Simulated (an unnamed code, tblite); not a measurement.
# MnCl2: which spin state is lowest

Is the sextet the ground state of MnCl2? Other spin states are computed and compared level by level.

Program: unnamed code, Gaussian basis. Level of theory: as each input shows. These are calculated values, not measurements.

Levels to be run: doublet, relaxed (GFN1-xTB, GFN2-xTB, PBE0-D4/def2-TZVP, PBE-D4/def2-TZVP, r2SCAN-D4/def2-TZVP, PBE-QIDH/def2-TZVP, LDA/def2-TZVP, CAM-B3LYP-D4/def2-TZVP, B97M-V/def2-TZVP, BHLYP-D4/def2-TZVP, HSE06-D4/def2-TZVP, revPBE-D4/def2-TZVP, B3LYP-D4/def2-TZVP, ωB97X-V/def2-TZVP, r2SCAN0-D4/def2-TZVP, LC-ωPBE/def2-TZVP, r2SCANh-D4/def2-TZVP, B2PLYP/def2-TZVP, HF/def2-TZVP, BLYP-D4/def2-TZVP, HF/STO-3G, MP2/def2-TZVP, RPA/def2-TZVP, MP2/def2-QZVPP); quartet, relaxed (GFN1-xTB, GFN2-xTB, PBE0-D4/def2-TZVP, PBE-D4/def2-TZVP, r2SCAN-D4/def2-TZVP, PBE-QIDH/def2-TZVP, LDA/def2-TZVP, CAM-B3LYP-D4/def2-TZVP, B97M-V/def2-TZVP, BHLYP-D4/def2-TZVP, HSE06-D4/def2-TZVP, revPBE-D4/def2-TZVP, B3LYP-D4/def2-TZVP, ωB97X-V/def2-TZVP, r2SCAN0-D4/def2-TZVP, LC-ωPBE/def2-TZVP, r2SCANh-D4/def2-TZVP, B2PLYP/def2-TZVP, HF/def2-TZVP, BLYP-D4/def2-TZVP, ωB97M-V/def2-TZVP, HF/STO-3G, MP2/def2-TZVP, RPA/def2-TZVP, MP2/def2-QZVPP); the sextet's energies come from earlier runs.

3 further runs of the same task are left out: 2 for a known fault of the program, 1 that didn't finish.

## (1) The geometry

The sextet was relaxed beforehand with PBE-D4/def2-TZVP.

3 atoms, charge 0, spin multiplicity 6.

Atoms are counted from 1 here; the program's logs count them from 0.

Bond lengths: Mn1–Cl2 2.166 Å, Mn1–Cl3 2.166 Å. Angles: Cl2–Mn1–Cl3 179.6°.

Formally the metal is d5. No spin-orbit coupling is included.

## (2) Relaxing the doublet

Contents of in.yaml:

```yaml
crystal:
  periodic: [false, false, false]
  atoms:
    - {symbol: Mn, position_ang: [-0.004764, -0.002752, -0.000095]}
    - {symbol: Cl, position_ang: [-0.013829, -0.018661, 2.165801]}
    - {symbol: Cl, position_ang: [0.018594, 0.021403, -2.165706]}
basis:
  gaussian: {orbitals: def2-TZVP}
magnetization: {spin_polarized: true, initial_magnetization: 1}
hamiltonian: {xc: pbe, dispersion: d4}
scf: {lower_state_search: "off"}
output: {orbitals: {seedname: orbitals}}
relax: {f_tol: 0.02, max_steps: 100}
```

Command:

```bash
$ dft run in.yaml --threads 2 --pin off --events-out ev --progress --plain --max-ram 4352MiB
```

Output (excerpt; [...] marks lines left out):

```text
Functional definition: PBE
  name "PBE"
  cite "Perdew, Burke & Ernzerhof, Phys. Rev. Lett. 77, 3865 (1996) doi:10.1103/PhysRevLett.77.3865"
  parent pbe
[...]
954 factors; their error is unknown
[...]
mean field -56351.41713241 eV, -2070.8763832536 hartree, gradient 2.6e-6 eV, S^2 2.653197; 0 other end points of the search recorded, 0 dependent functions left out
[...]
reference -56351.41717458 eV, -2070.8763848034 hartree; 30, 29 occupied and 89, 90 virtual orbitals, 954 factors
relax step   1: F+E_penalty+E_count = -56351.48614056 eV  Δ(F+E_penalty+E_count) = +0.000e0 eV  max|allowed force component| = 4.596e-1 eV/Å  Δτ_max = 0.0000 Å  (110 SCF iters, accepted)
[...]
relax step   3: F+E_penalty+E_count = -56351.50140979 eV  Δ(F+E_penalty+E_count) = -9.761e-4 eV  max|allowed force component| = 7.144e-3 eV/Å  Δτ_max = 0.0085 Å  (35 SCF iters, accepted)
Total energy: -56351.50145216 eV, -2070.8794819473 hartree
Atom 0 at    -0.003261    -0.001885    -0.000041 Å, force     0.002124     0.001226     0.000001 eV/Å
Atom 1 at    -0.014334    -0.018790     2.132848 Å, force    -0.001115    -0.000679     0.007143 eV/Å
Atom 2 at     0.017596     0.020665    -2.132807 Å, force    -0.001009    -0.000547    -0.007144 eV/Å
Dipole moment:    -0.002770    -0.001598    -0.000033 e Å
Checks for a lower state left out: stability, starts, cluster_reference, orbital_swaps, neighbouring_geometries, increment
```

Wall time 4.3 s (2 threads of Intel Xeon 6975P-C, shared host).

Along the way:

```csv
step,energy from step 1 (eV),largest force component (eV/Å)
1,0.0000,0.4596
2,-0.0143,0.1205
3,-0.0153,0.0071
```

Close pairs (by a distance rule), those that changed most:

```csv
bond,before (Å),after (Å),change (Å)
Mn1–Cl2,2.166,2.133,-0.033
Mn1–Cl3,2.166,2.133,-0.033
```

## (3) Doublet, GFN1-xTB

Tight binding, by tblite at 300 K electronic temperature and without a spin-polarisation term:

```python
tblite.interface.Calculator('GFN1-xTB', numbers, positions, charge=0, uhf=1).singlepoint()
```

Energy -295.1136 eV.

## (4) Doublet, GFN2-xTB

Tight binding, by tblite at 300 K electronic temperature and without a spin-polarisation term:

```python
tblite.interface.Calculator('GFN2-xTB', numbers, positions, charge=0, uhf=1).singlepoint()
```

Energy -324.8485 eV.

## (5) Doublet, PBE0-D4/def2-TZVP

start.molden holds the orbitals of an earlier run on this state, given as this run's starting guess.

Contents of in.yaml:

```yaml
crystal:
  periodic: [false, false, false]
  atoms:
    - {symbol: Mn, position_ang: [-0.003261, -0.001885, -0.000041]}
    - {symbol: Cl, position_ang: [-0.014334, -0.018790, 2.132848]}
    - {symbol: Cl, position_ang: [0.017596, 0.020665, -2.132807]}
basis:
  gaussian: {orbitals: def2-TZVP, initial_orbitals: start.molden}
magnetization: {spin_polarized: true, initial_magnetization: 1}
hamiltonian: {xc: pbe0, dispersion: d4}
output: {orbitals: {seedname: orbitals}}
```

Same command.

Output (excerpt; [...] marks lines left out):

```text
Functional definition: PBE0
  name "PBE0"
  cite "Adamo & Barone, J. Chem. Phys. 110, 6158 (1999) doi:10.1063/1.478522"
  cite "Perdew, Burke & Ernzerhof, Phys. Rev. Lett. 77, 3865 (1996) doi:10.1103/PhysRevLett.77.3865"
  parent pbe
[...]
844 factors; integrals over basis functions are off by at most 8.3e-4 eV
[...]
mean field -56353.69613190 eV, -2070.9601349402 hartree, gradient 1.0e-6 eV, S^2 2.692075; 13 other end points of the search recorded, 0 dependent functions left out
reference -56353.69616153 eV, -2070.9601360290 hartree; 30, 29 occupied and 89, 90 virtual orbitals, 844 factors
Total energy: -56353.75617814 eV, -2070.9623415989 hartree
```

Wall time 54 s (2 threads of Intel Xeon 6975P-C, shared host).

Report: HOMO -8.40 eV, LUMO -3.60 eV (over both spins); ⟨S²⟩ 2.692 (pure: 0.75). Doubts: spin contamination.

## (6) Doublet, PBE-D4/def2-TZVP

Edit in.yaml of step 5 so:

```diff
@@ -9,3 +9,4 @@
 magnetization: {spin_polarized: true, initial_magnetization: 1}
-hamiltonian: {xc: pbe0, dispersion: d4}
+hamiltonian: {xc: pbe, dispersion: d4}
+scf: {omitted_lower_state_checks: [starts]}
 output: {orbitals: {seedname: orbitals}}
```

Launched as before.

Output (excerpt; [...] marks lines left out):

```text
Functional definition: PBE
  name "PBE"
  cite "Perdew, Burke & Ernzerhof, Phys. Rev. Lett. 77, 3865 (1996) doi:10.1103/PhysRevLett.77.3865"
  parent pbe
[...]
954 factors; their error is unknown
[...]
mean field -56351.43155462 eV, -2070.8769132602 hartree, gradient 7.0e-6 eV, S^2 2.646351; 0 other end points of the search recorded, 0 dependent functions left out
reference -56351.43159700 eV, -2070.8769148174 hartree; 30, 29 occupied and 89, 90 virtual orbitals, 954 factors
Total energy: -56351.50145241 eV, -2070.8794819565 hartree
Checks for a lower state left out: starts
```

It took 7 s on 2 threads of Intel Xeon 6975P-C, shared host.

From the report: HOMO -6.07 eV, LUMO -4.98 eV (over both spins); ⟨S²⟩ 2.646 (pure: 0.75). Doubts: spin contamination.

## (7) Doublet, r2SCAN-D4/def2-TZVP

Edit in.yaml of step 6 so:

```diff
@@ -9,3 +9,3 @@
 magnetization: {spin_polarized: true, initial_magnetization: 1}
-hamiltonian: {xc: pbe, dispersion: d4}
+hamiltonian: {xc: r2scan, dispersion: d4}
 scf: {omitted_lower_state_checks: [starts]}
```

Launched as before.

Output (excerpt; [...] marks lines left out):

```text
Functional definition: r2SCAN
  name "r2SCAN"
  cite "Furness, Kaplan, Ning, Perdew & Sun, J. Phys. Chem. Lett. 11, 8208 (2020) doi:10.1021/acs.jpclett.0c02405"
  cite "Furness, Kaplan, Ning, Perdew & Sun, J. Phys. Chem. Lett. 11, 9248 (2020) doi:10.1021/acs.jpclett.0c03077"
  parent r2scan
[...]
954 factors; their error is unknown
[...]
mean field -56365.98800098 eV, -2071.4118527970 hartree, gradient 6.9e-6 eV, S^2 2.684916; 0 other end points of the search recorded, 0 dependent functions left out
reference -56365.98801461 eV, -2071.4118532978 hartree; 30, 29 occupied and 89, 90 virtual orbitals, 954 factors
Total energy: -56366.00316485 eV, -2071.4124100590 hartree
Checks for a lower state left out: starts
```

Run time: 20 s. Hardware: 2 threads of Intel Xeon 6975P-C, shared host.

From the report: HOMO -6.85 eV, LUMO -4.71 eV (over both spins); ⟨S²⟩ 2.685 (pure: 0.75). Doubts: spin contamination.

## (8) Doublet, PBE-QIDH/def2-TZVP

Edit in.yaml of step 7 so:

```diff
@@ -9,4 +9,3 @@
 magnetization: {spin_polarized: true, initial_magnetization: 1}
-hamiltonian: {xc: r2scan, dispersion: d4}
+hamiltonian: {xc: {name: PBE-QIDH}}
 scf: {omitted_lower_state_checks: [starts]}
-output: {orbitals: {seedname: orbitals}}
```

The command is unchanged.

Output (excerpt; [...] marks lines left out):

```text
Functional definition: PBE-QIDH
  name "PBE-QIDH"
  cite "Brémond, Sancho-García, Pérez-Jiménez & Adamo, J. Chem. Phys. 141, 031101 (2014) doi:10.1063/1.4890314"
  cite "Perdew, Burke & Ernzerhof, Phys. Rev. Lett. 77, 3865 (1996) doi:10.1103/PhysRevLett.77.3865"
[...]
844 factors; integrals over basis functions are off by at most 8.3e-4 eV
[...]
mean field -56336.82409844 eV, -2070.3400991466 hartree, gradient 1.8e-11 eV, S^2 2.727428; 0 other end points of the search recorded, 0 dependent functions left out
15 core orbitals not correlated: weight in the atoms' cores, before any rotation towards them, 1.000 or more for the frozen orbitals, at most 0.000 for the correlated occupied ones
reference -56336.82410952 eV, -2070.3400995540 hartree; 15, 14 occupied and 89, 90 virtual orbitals, 844 factors
second order -22.73202287 eV of doubles, -0.00000000 eV of singles
Total energy: -56344.40145048 eV, -2070.6185616981 hartree
Checks for a lower state left out: starts
```

Wall time 31 s (2 threads of Intel Xeon 6975P-C, shared host).

⟨S²⟩ 2.727 (pure: 0.75). Doubts: spin contamination.

## (9) Doublet, LDA/def2-TZVP

Edit in.yaml of step 8 so:

```diff
@@ -9,3 +9,4 @@
 magnetization: {spin_polarized: true, initial_magnetization: 1}
-hamiltonian: {xc: {name: PBE-QIDH}}
+hamiltonian: {xc: lda}
 scf: {omitted_lower_state_checks: [starts]}
+output: {orbitals: {seedname: orbitals}}
```

Same command.

Output (excerpt; [...] marks lines left out):

```text
Functional definition: SPW92
  name "SPW92"
  cite "Dirac, Proc. Camb. Phil. Soc. 26, 376 (1930) doi:10.1017/S0305004100016108"
  cite "Slater, Phys. Rev. 81, 385 (1951) doi:10.1103/PhysRev.81.385"
  cite "Perdew & Wang, Phys. Rev. B 45, 13244 (1992) doi:10.1103/PhysRevB.45.13244"
[...]
954 factors; their error is unknown
[...]
mean field -56222.59108545 eV, -2066.1421133492 hartree, gradient 6.9e-8 eV, S^2 2.516563; 0 other end points of the search recorded, 0 dependent functions left out
reference -56222.59112388 eV, -2066.1421147615 hartree; 30, 29 occupied and 89, 90 virtual orbitals, 954 factors
Total energy: -56222.59112388 eV, -2066.1421147615 hartree
Checks for a lower state left out: starts
```

Run time: 16 s. Hardware: 2 threads of Intel Xeon 6975P-C, shared host.

From the report: HOMO -5.89 eV, LUMO -5.71 eV (over both spins); ⟨S²⟩ 2.517 (pure: 0.75). Doubts: spin contamination.

## (10) Doublet, CAM-B3LYP-D4/def2-TZVP

Edit in.yaml of step 9 so:

```diff
@@ -9,3 +9,3 @@
 magnetization: {spin_polarized: true, initial_magnetization: 1}
-hamiltonian: {xc: lda}
+hamiltonian: {xc: {name: CAM-B3LYP}, dispersion: d4}
 scf: {omitted_lower_state_checks: [starts]}
```

Launched as before.

Output (excerpt; [...] marks lines left out):

```text
Functional definition: CAM-B3LYP
  name "CAM-B3LYP"
  cite "Yanai, Tew & Handy, Chem. Phys. Lett. 393, 51 (2004) doi:10.1016/j.cplett.2004.06.011"
  cite "Iikura, Tsuneda, Yanai & Hirao, J. Chem. Phys. 115, 3540 (2001) doi:10.1063/1.1383587"
  cite "Becke, Phys. Rev. A 38, 3098 (1988) doi:10.1103/PhysRevA.38.3098"
  cite "Lee, Yang & Parr, Phys. Rev. B 37, 785 (1988) doi:10.1103/PhysRevB.37.785"
[...]
844 factors; integrals over basis functions are off by at most 8.3e-4 eV
165 factors; integrals over basis functions are off by at most 1.6e-4 eV
[...]
mean field -56370.24866449 eV, -2071.5684292933 hartree, gradient 1.4e-6 eV, S^2 2.680343; 0 other end points of the search recorded, 0 dependent functions left out
reference -56370.24877744 eV, -2071.5684334438 hartree; 30, 29 occupied and 89, 90 virtual orbitals, 844 factors
Total energy: -56370.31240295 eV, -2071.5707716383 hartree
Checks for a lower state left out: starts
```

Run time: 41 s. Hardware: 2 threads of Intel Xeon 6975P-C, shared host.

From the report: HOMO -9.86 eV, LUMO -2.70 eV (over both spins); ⟨S²⟩ 2.680 (pure: 0.75). Doubts: spin contamination.

## (11) Doublet, B97M-V/def2-TZVP

Edit in.yaml of step 10 so:

```diff
@@ -9,3 +9,3 @@
 magnetization: {spin_polarized: true, initial_magnetization: 1}
-hamiltonian: {xc: {name: CAM-B3LYP}, dispersion: d4}
+hamiltonian: {xc: {name: B97M-V}}
 scf: {omitted_lower_state_checks: [starts]}
```

Same command.

Output (excerpt; [...] marks lines left out):

```text
Functional definition: B97M-V
  name "B97M-V"
  cite "Mardirossian & Head-Gordon, J. Chem. Phys. 142, 074111 (2015) doi:10.1063/1.4907719"
  cite "Becke, J. Chem. Phys. 107, 8554 (1997) doi:10.1063/1.475007"
  cite "Vydrov & Van Voorhis, J. Chem. Phys. 133, 244103 (2010) doi:10.1063/1.3521275"
  # Of w^i u^j: cxij and so on, Table III.
[...]
  gx(w, u) = cx00 + cx01*u + cx02*u^2 + (cx10 + cx11*u)*w
[...]
      + integral(e_c_pw_mod_opposite_spin*gos(b97_w_opposite, b97_u_opposite)) + vv10(b, c)
[...]
954 factors; their error is unknown
[...]
mean field -56354.18760850 eV, -2070.9781963720 hartree, gradient 8.3e-6 eV, S^2 2.683254; 0 other end points of the search recorded, 0 dependent functions left out
reference -56354.18766500 eV, -2070.9781984484 hartree; 30, 29 occupied and 89, 90 virtual orbitals, 954 factors
Total energy: -56354.18766500 eV, -2070.9781984484 hartree
Checks for a lower state left out: starts
```

Run time: 47 s. Hardware: 2 threads of Intel Xeon 6975P-C, shared host.

Report: HOMO -6.87 eV, LUMO -4.60 eV (over both spins); ⟨S²⟩ 2.683 (pure: 0.75). Doubts: spin contamination.

## (12) Doublet, BHLYP-D4/def2-TZVP

Edit in.yaml of step 11 so:

```diff
@@ -9,3 +9,3 @@
 magnetization: {spin_polarized: true, initial_magnetization: 1}
-hamiltonian: {xc: {name: B97M-V}}
+hamiltonian: {xc: {name: BHLYP}, dispersion: d4}
 scf: {omitted_lower_state_checks: [starts]}
```

Launched as before.

Output (excerpt; [...] marks lines left out):

```text
Functional definition: BHLYP
  name "BHLYP"
  cite "Becke, J. Chem. Phys. 98, 1372 (1993) doi:10.1063/1.464304"
  cite "Becke, Phys. Rev. A 38, 3098 (1988) doi:10.1103/PhysRevA.38.3098"
  cite "Lee, Yang & Parr, Phys. Rev. B 37, 785 (1988) doi:10.1103/PhysRevB.37.785"
[...]
844 factors; integrals over basis functions are off by at most 8.3e-4 eV
[...]
mean field -56367.04955679 eV, -2071.4508642535 hartree, gradient 1.7e-6 eV, S^2 2.708245; 0 other end points of the search recorded, 0 dependent functions left out
reference -56367.04971330 eV, -2071.4508700052 hartree; 30, 29 occupied and 89, 90 virtual orbitals, 844 factors
Total energy: -56367.16341768 eV, -2071.4550485639 hartree
Checks for a lower state left out: starts
```

Wall time 34 s (2 threads of Intel Xeon 6975P-C, shared host).

From the report: HOMO -9.98 eV, LUMO -2.44 eV (over both spins); ⟨S²⟩ 2.708 (pure: 0.75). Doubts: spin contamination.

## (13) Doublet, HSE06-D4/def2-TZVP

Edit in.yaml of step 12 so:

```diff
@@ -9,3 +9,3 @@
 magnetization: {spin_polarized: true, initial_magnetization: 1}
-hamiltonian: {xc: {name: BHLYP}, dispersion: d4}
+hamiltonian: {xc: hse06, dispersion: d4}
 scf: {omitted_lower_state_checks: [starts]}
```

Launched as before.

Output (excerpt; [...] marks lines left out):

```text
Functional definition: HSE06
  name "HSE06"
  cite "Heyd, Scuseria & Ernzerhof, J. Chem. Phys. 118, 8207 (2003) doi:10.1063/1.1564060"
  cite "Krukau, Vydrov, Izmaylov & Scuseria, J. Chem. Phys. 125, 224106 (2006) doi:10.1063/1.2404663"
  cite "Heyd & Scuseria, J. Chem. Phys. 120, 7274 (2004) doi:10.1063/1.1668634"
  cite "Ernzerhof & Perdew, J. Chem. Phys. 109, 3313 (1998) doi:10.1063/1.476928"
[...]
844 factors; integrals over basis functions are off by at most 8.3e-4 eV
59 factors; integrals over basis functions are off by at most 1.6e-6 eV
[...]
mean field -56353.08655163 eV, -2070.9377332785 hartree, gradient 1.7e-6 eV, S^2 2.691624; 0 other end points of the search recorded, 0 dependent functions left out
reference -56353.08659113 eV, -2070.9377347300 hartree; 30, 29 occupied and 89, 90 virtual orbitals, 844 factors
Total energy: -56353.14426365 eV, -2070.9398541560 hartree
Checks for a lower state left out: starts
```

It took 13 s on 2 threads of Intel Xeon 6975P-C, shared host.

HOMO -7.98 eV, LUMO -3.99 eV (over both spins); ⟨S²⟩ 2.692 (pure: 0.75). Doubts: spin contamination.

## (14) Doublet, revPBE-D4/def2-TZVP

Edit in.yaml of step 13 so:

```diff
@@ -9,3 +9,3 @@
 magnetization: {spin_polarized: true, initial_magnetization: 1}
-hamiltonian: {xc: hse06, dispersion: d4}
+hamiltonian: {xc: {name: revPBE}, dispersion: d4}
 scf: {omitted_lower_state_checks: [starts]}
```

The command is unchanged.

Output (excerpt; [...] marks lines left out):

```text
Functional definition: revPBE
  name "revPBE"
  cite "Zhang & Yang, Phys. Rev. Lett. 80, 890 (1998) doi:10.1103/PhysRevLett.80.890"
  cite "Perdew, Burke & Ernzerhof, Phys. Rev. Lett. 77, 3865 (1996) doi:10.1103/PhysRevLett.77.3865"
[...]
954 factors; their error is unknown
[...]
mean field -56360.69264705 eV, -2071.2172521297 hartree, gradient 8.0e-6 eV, S^2 2.652123; 0 other end points of the search recorded, 0 dependent functions left out
reference -56360.69269975 eV, -2071.2172540661 hartree; 30, 29 occupied and 89, 90 virtual orbitals, 954 factors
Total energy: -56360.84635981 eV, -2071.2229009693 hartree
Checks for a lower state left out: starts
```

Wall time 7.5 s (2 threads of Intel Xeon 6975P-C, shared host).

HOMO -6.03 eV, LUMO -4.87 eV (over both spins); ⟨S²⟩ 2.652 (pure: 0.75). Doubts: spin contamination.

(Continued in part 2 of 4.)
